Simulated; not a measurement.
# C₂ (triplet): trial inputs and their diagnosis

2 inputs are run for C₂ (triplet) as typed; the log has to tell whether the result can be used and what must change.

Program: an electronic-structure code, Gaussian basis. Level of theory: the settings change from run to run. These are calculated values, not measurements.

11 further runs of the same task are left out: 1 for a mislabelled method, 2 that didn't finish, 8 set aside as unsound or not needed.

## 1. What is computed

The geometry is a PBE0/def2-TZVP stationary point (not a proven minimum) of the parent state, kept for this charge and spin.

2 atoms, charge 0, spin multiplicity 3.

Atoms are counted from 1 here; the program's logs count them from 0.

Bond lengths: C1–C2 1.246 Å.

## 2. Input 1

Input file in.yaml:

```yaml
crystal:
  periodic: [false, false, false]
  atoms:
    - {symbol: C, position_ang: [0.000000, 0.000000, 0.000000]}
    - {symbol: C, position_ang: [0.000000, 0.000000, 0.659491]}
basis:
  gaussian: {orbitals: def2-SVPD}
magnetization: {spin_polarized: false, initial_magnetization: 2}
correlation: {active_space: {window: {electrons: 6, orbitals: 6}, states: [{multiplicity: 3, weights: [0.5, 1, 1, 0.5]}, {multiplicity: 5, weights: [1]}]}}
scf: {lower_state_search: full}
```

On the command line:

```
> dft run in.yaml --threads 1 --pin off --events-out ev --progress --plain --max-ram 2176MiB
```

Standard output:

```text
Functional definition: HF
  name "HF"
  cite "Fock, Z. Phys. 61, 126 (1930) doi:10.1007/BF01340294"
  parent pbe
  exchange = exact_x
  correlation = 0
661 factors; integrals over basis functions are off by at most 1.8e-7 eV
mean field evaluation 1: about -1995.7257 eV, gradient 2.8e1 eV
mean field evaluation 2: about -1995.7416 eV, gradient 2.8e1 eV
mean field evaluation 4: about -1997.5498 eV, gradient 1.8e0 eV
mean field evaluation 8: about -1997.5646 eV, gradient 2.5e-2 eV
mean field evaluation 16: about -1886.6422 eV, gradient 1.8e2 eV
mean field evaluation 32: about -1997.5646 eV, gradient 2.2e-4 eV
mean field evaluation 64: about -1997.5646 eV, gradient 1.7e-4 eV
a density is far from that of the atoms, so the factors are made again for it
687 factors; integrals over basis functions are off by at most 1.2e-7 eV
mean field evaluation 96: about -1886.6422 eV, gradient 1.8e2 eV
mean field evaluation 128: about -1997.3958 eV, gradient 6.8e0 eV
mean field -1997.56461899 eV, -73.4091457500 hartree, gradient 5.5e-7 eV, S^2 2.000000; 6 other end points of the search recorded, 0 dependent functions left out
reference -1997.56461899 eV, -73.4091457500 hartree; 7, 5 occupied and 33, 35 virtual orbitals, 687 factors
state -1997.32522949 eV, -73.4003483480 hartree
state -1989.31787985 eV, -73.1060836765 hartree
state -1989.06399215 eV, -73.0967534756 hartree
state -1988.40188773 eV, -73.0724215868 hartree
state -1982.76091281 eV, -72.8651195822 hartree
1 active orbitals were swapped for others, from the solution at -1988.42705644 eV, -73.0733465201 hartree to that at -1988.50158586 eV, -73.0760854254 hartree; typed "places" are swapped only where nearly empty or full, and so, without "given_window_search", are "orbital_numbers", "shells" and a window whose orbitals a file names under [Active]
Total energy: -1988.50158586 eV, -73.0760854254 hartree
```

Wall time 3 s (1 thread of Arm Neoverse V1, shared host).

What is wrong: The run converged, which proves nothing about the input. The coordinates are scaled by the bohr-ångström factor. The shortest distance is 0.66 Å, against 1.25 Å in the geometry of step 1. Its energy belongs to another geometry. Cure: restore the coordinates in ångström.

## 3. Input 2

Input file in.yaml:

```yaml
crystal:
  periodic: [false, false, false]
  atoms:
    - {symbol: C, position_ang: [0.000000, 0.000000, 0.000000]}
    - {symbol: C, position_ang: [0.000000, 0.000000, 1.246204]}
basis:
  gaussian: {orbitals: def2-mTZVP}
magnetization: {spin_polarized: false, initial_magnetization: 2}
correlation: {method: ccsdt_q_b, electrons: valence}
scf: {lower_state_search: full}
nroots: 3
output: {forces: true}
```

Same command.

Standard output:

```text
Error: YAML parse error: error: line 11 column 1: unknown field `nroots`, expected one of crystal, accuracy, basis, kpoints, hamiltonian, magnetization, projection, total_charge, correlation, batch, efield, external_charges, scf, relax, neb, saddle, md, ramp, phonons, dielectric, real_time, elastic, magnetic_configurations, gw, evaluate, workflow, output, checkpoint, execution
  --> <input>:11:1
   |
 9 | correlation: {method: ccsdt_q_b, electrons: valence}
10 | scf: {lower_state_search: full}
11 | nroots: 3
   | ^ unknown field `nroots`, expected one of crystal, accuracy, basis, kpoints, hamiltonian, magnetization, projection, total_charge, correlation, batch, efield, external_charges, scf, relax, neb, saddle, md, ramp, phonons, dielectric, real_time, elastic, magnetic_configurations, gw, evaluate, workflow, output, checkpoint, execution
12 | output: {forces: true}
   |
```

Wall time 0.03 s (1 thread of Arm Neoverse V1, shared host).

What is wrong: The run was refused. The input holds a key that the program doesn't read here. Fix: remove it or spell it as the reference does.

## 4. Summary

```csv
input,level,ended,cause,time
1,"CASSCF(6,6)/def2-SVPD",converged,the coordinates are scaled by the bohr-ångström factor,3 s
2,CCSDT(Q)/B on ROHF/def2-mTZVP,refused,the input holds a key that the program doesn't read here,0.03 s
```

1 converged, 1 refused. The input that converges on a wrong geometry or spin is the dangerous one: no error points at it, so geometry and ⟨S²⟩ have to be checked.
